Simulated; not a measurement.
# B₂+ (sextet): trial inputs and their diagnosis

2 inputs are run for B₂+ (sextet) as typed; the log has to tell whether the result can be used and what must change.

Method: the settings change from run to run; program: unnamed code, Gaussian basis.

11 further runs of the same task are left out: 4 that didn't finish, 7 set aside as unsound or not needed. Runs told in other sessions of the task aren't counted.

## (1) The system

The geometry is a PBE0/def2-TZVP stationary point (not a proven minimum) of the parent state, kept for this charge and spin.

2 atoms, charge 1, spin multiplicity 6.

Atoms are counted from 1 here; the program's logs count them from 0.

Bond lengths: B1–B2 1.628 Å.

## (2) Try 1

in.yaml reads:

```yaml
crystal:
  periodic: [false, false, false]
  atoms:
    - {symbol: B, position_ang: [0.000000, 0.000000, 0.000000]}
    - {symbol: B, position_ang: [0.000000, 0.000000, 1.628200]}
basis:
  gaussian: {orbitals: def2-SVP, fitting: {mean_field: def2-universal-jkfit}}
total_charge: 1
magnetization: {spin_polarized: false, initial_magnetization: 5}
correlation: {active_space: {window: {electrons: 7, orbitals: 7}, states: [{multiplicity: 6, irrep: T2g, weights: [1]}]}}
```

Started as:

```bash
> dft run in.yaml --threads 1 --pin off --events-out ev --progress --plain --max-ram 2393MiB
```

The log of the run:

```text
Functional definition: HF
  name "HF"
  cite "Fock, Z. Phys. 61, 126 (1930) doi:10.1007/BF01340294"
  parent pbe
  exchange = exact_x
  correlation = 0
150 factors; integrals over basis functions are off by at most 3.2e-2 eV
mean field evaluation 1: about -1322.4152 eV, gradient 7.3e0 eV
mean field evaluation 2: about -1323.0475 eV, gradient 1.5e0 eV
mean field evaluation 4: about -1323.0719 eV, gradient 3.7e-2 eV
mean field evaluation 8: about -1323.0343 eV, gradient 6.3e-1 eV
mean field -1323.07189623 eV, -48.6219953762 hartree, gradient 9.2e-6 eV, S^2 8.750000; 2 other end points of the search recorded, 0 dependent functions left out
reference -1323.07189623 eV, -48.6219953762 hartree; 7, 2 occupied and 21, 26 virtual orbitals, 150 factors
Error: the irrep T2g is not accepted for these orbitals, which take Ag, B3u, B2u, B1g, B1u, B2g, B3g, Au, or 1 to 8
```

It took 0.06 s on 1 thread of AMD EPYC 9R45, shared host.

What is wrong: The run stopped with an error. The symmetry label isn't among those of the (sub)group in which the program labels its orbitals. Cure: name an irrep that the log lists.

## (3) Try 2

in.yaml reads:

```yaml
crystal:
  periodic: [false, false, false]
  atoms:
    - {symbol: B, position_ang: [0.000000, 0.000000, 0.000000]}
    - {symbol: B, position_ang: [0.000000, 0.000000, 1.628200]}
basis:
  gaussian: {orbitals: def2-SVPD}
total_charge: 1
magnetization: {spin_polarized: false, initial_magnetization: 5}
correlation: {active_space: {ras: {orbitals: [0, 5, 33], electrons: 2, max_holes: 2, max_particles: 2}, fixed_orbitals: true}}
scf: {omitted_lower_state_checks: [cluster_reference]}
```

The command is unchanged.

The log of the run:

```text
Functional definition: HF
  name "HF"
  cite "Fock, Z. Phys. 61, 126 (1930) doi:10.1007/BF01340294"
  parent pbe
  exchange = exact_x
  correlation = 0
these checks for a lower state are left out or cut short: cluster_reference
400 factors; integrals over basis functions are off by at most 9.8e-4 eV
mean field evaluation 1: about -1322.4428 eV, gradient 7.3e0 eV
mean field evaluation 2: about -1322.4629 eV, gradient 7.4e0 eV
mean field evaluation 4: about -1323.1341 eV, gradient 4.5e-1 eV
mean field evaluation 8: about -1323.1365 eV, gradient 1.8e-4 eV
mean field evaluation 16: about -1322.8553 eV, gradient 1.8e0 eV
mean field -1323.13654130 eV, -48.6243710385 hartree, gradient 1.5e-6 eV, S^2 8.750000; 2 other end points of the search recorded, 0 dependent functions left out
reference -1323.13654130 eV, -48.6243710385 hartree; 7, 2 occupied and 33, 38 virtual orbitals, 400 factors
Error: 2 electrons in 38 orbitals form no window around the highest filled level of the reference
```

Wall time 0.09 s (1 thread of AMD EPYC 9R45, shared host).

What is wrong: The run stopped with an error. The electron count of the restricted space is wrong. To mend it, count the correlated electrons again.

## (4) Summary

```tsv
try	level	ended	cause	time
1	CASSCF(7,7)/def2-SVP	stopped by an error	the symmetry label isn't among those of the (sub)group in which the program labels its orbitals	0.06 s
2	CISD/def2-SVPD	stopped by an error	the electron count of the restricted space is wrong	0.09 s
```

2 stopped by an error.
